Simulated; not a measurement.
In DFT-LDA with PAW potentials, BAs in the zinc blende structure (F-43m) relaxes to a = 4.732 Å. As has 4 nearest neighbours from 2.05 Å (tetrahedral); B has 4 nearest neighbours from 2.05 Å (tetrahedral). Against the elements it lies at -0.041 eV/atom, with no fitted shifts.

It is gapped at this level: 1.10 eV (indirect). The valence maximum lies at Γ and the conduction minimum on the Γ–X line, 80 % of the way from Γ (6 equivalent valleys). Electrons at the band edge weigh 0.21, 0.21, 1.1 mₑ (principal values).

An equation-of-state fit gives a bulk modulus of 147 GPa. The relaxed-ion elastic constants in GPa are C11 = 290, C12 = 75.8, C44 = 156. The elastic constants imply a Debye temperature near 691 K. Perturbation theory gives ε∞ = 9.66. Letting the ions move raises it to ε0 = 9.78. Born charges are As +0.54, B -0.54 e. The phonon dispersion is stable (no imaginary branch). Without the LO–TO term the highest mode at Γ lies at 700 cm⁻¹.

Measured, for comparison: gap (eV) 1.82 [indirect, absorption edge; room temperature; sources disagree; as given in Joon Sang Kang, Man Li, Huan Wu et al., Applied Physics Letters (2019), arXiv:1911.11281] against 1.10 (no spin–orbit coupling); a (Å) 4.777 [room temperature; as given in M J Lucero, T M Henderson, G E Scuseria, Journal of Physics Condensed Matter (2012), arXiv:1111.4515] against 4.732; B₀ (GPa) 142 [temperature not stated; as given in PMC11618452 (zinc blende boron arsenide), quoting Tian et al.] against 147. The calculation is for a static lattice.

The LDA relaxation kept the symmetry of its start. The references are the lowest solids computed at this level, not always the standard phases. Scalar-relativistic: spin–orbit coupling is off unless named, which matters more the heavier the elements.

Potentials: the later of the program's two PAW sets.
